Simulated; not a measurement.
# Sr3SbN: computed property card

Sr₃SbN:
```cif
data_NSbSr3
_chemical_formula_sum 'Sr3 Sb1 N1'
_space_group_name_H-M_alt 'Pm-3m'
_space_group_IT_number 221
_space_group_name_Hall '-P 4 2 3'
_cell_length_a 5.13169
_cell_length_b 5.13169
_cell_length_c 5.13169
_cell_angle_alpha 90.000
_cell_angle_beta 90.000
_cell_angle_gamma 90.000
loop_
_atom_site_label
_atom_site_type_symbol
_atom_site_symmetry_multiplicity
_atom_site_Wyckoff_symbol
_atom_site_fract_x
_atom_site_fract_y
_atom_site_fract_z
_atom_site_occupancy
Sr1 Sr 3 c 0.00000 0.50000 0.50000 1
Sb1 Sb 1 a 0.00000 0.00000 0.00000 1
N1 N 1 b 0.50000 0.50000 0.50000 1
```

Space group Pm-3m (No. 221), anti-perovskite; conventional cell a = b = c = 5.1317 Å, α = β = γ = 90.00°.

Method: plane-wave PAW PBEsol. Geometry: relaxed at this level of theory. Other levels are named where they apply.

### Cell and energy

- Volume per atom = 27.03 Å³
- Density = 4.90 g/cm³
- Formation energy from the elements (no fitted shifts) = -0.99 eV/atom

### Electronic structure

Band gap: 0.18 eV (direct)
Valence-band maximum: at Γ
Conduction-band minimum: at Γ
Electron effective mass, band 1 of 2 at the edge: 0.67 along [100], 0.24 along [110], 0.15 along [111] (mₑ)
Electron effective mass, band 2 of 2 at the edge: 0.083 along [100], 0.11 along [110], 0.15 along [111] (mₑ)
Electron effective mass with spin–orbit coupling, band 1 of 2 at the edge: 0.67 along [100], 0.22 along [110], 0.16 along [111] (mₑ)
Electron effective mass with spin–orbit coupling, band 2 of 2 at the edge: 0.066 along [100], 0.083 along [110], 0.098 along [111] (mₑ)
Hole effective mass, band 1 of 3 at the edge: 0.39 along [100], 0.39 along [110], 0.23 along [111] (mₑ)
Hole effective mass, band 2 of 3 at the edge: 0.39 along [100], 0.19 along [110], 0.23 along [111] (mₑ)
Hole effective mass, band 3 of 3 at the edge: 0.084 along [100], 0.11 along [110], 0.12 along [111] (mₑ)
Hole effective mass with spin–orbit coupling, band 1 of 2 at the edge: 0.33 along [100], 0.17 along [110], 0.13 along [111] (mₑ)
Hole effective mass with spin–orbit coupling, band 2 of 2 at the edge: 0.070 along [100], 0.086 along [110], 0.10 along [111] (mₑ)
HSE06 gap on the PBEsol cell: 0.93 eV
Gap with spin–orbit coupling: 0.12 eV

### Mechanics

Bulk modulus (Birch–Murnaghan fit): 50.2 GPa
Pressure derivative B′: 4.1
Elastic constants (relaxed ions, GPa): C11 = 111, C12 = 20.1, C44 = 39.0
Mechanical stability: stable (all eigenvalues of C positive)
Hill bulk and shear moduli: 50.4 and 41.4 GPa
Young's modulus: 97.5 GPa
Poisson's ratio: 0.18
Debye temperature from the elastic constants: 318 K

Measured values beside these (the calculation is for a static lattice, so differences also hold thermal and zero-point effects unless the basis says static lattice):

| quantity | measured | PBEsol | basis and source |
|---|---|---|---|
| gap (eV) | 1.15 | 0.18 (0.12 with spin–orbit coupling); HSE06 0.93 | temperature not stated; phase assumed; as given in arXiv:2404.16494 |

The workflow started from a Materials Project entry (that database holds measured and hypothetical structures alike); the Crystallography Open Database copy checked does not list it. Whether it is the stable phase at ambient conditions was not checked. Symmetry was held in the PBEsol relaxation; its stability against distortions is not shown here. The references are the lowest solids computed at this level, not always the standard phases (solids in place of the gases). Spin–orbit coupling is left out wherever it is not named.

Potentials: the later of the program's two PAW sets.
